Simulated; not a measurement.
# How well does each level of theory give the work function of the (110) face of bcc W?

Reference value: 5.25 eV (measured, temperature not stated; as tabulated in Tran et al. (2019), arXiv:1902.07811).

```
level (code)     value (eV)  difference (eV)
---------------  ----------  ---------------
LDA           5.07            -0.18
PBE           4.80            -0.45
PBEsol        4.90            -0.35
```

Closest of these to the reference: LDA (-0.18 eV). PBE (-0.45 eV) misses by most. Of these only LDA lands within 0.3 eV.

Density-functional levels without +SOC have no spin–orbit coupling. Computed faces are unreconstructed. Each level is taken at its own relaxed cell. The program's density-functional and Hartree–Fock values are scalar-relativistic unless marked +SOC, with PAW data made under PBE.

Differences are worked out from the printed values.

The program is an electronic-structure code.
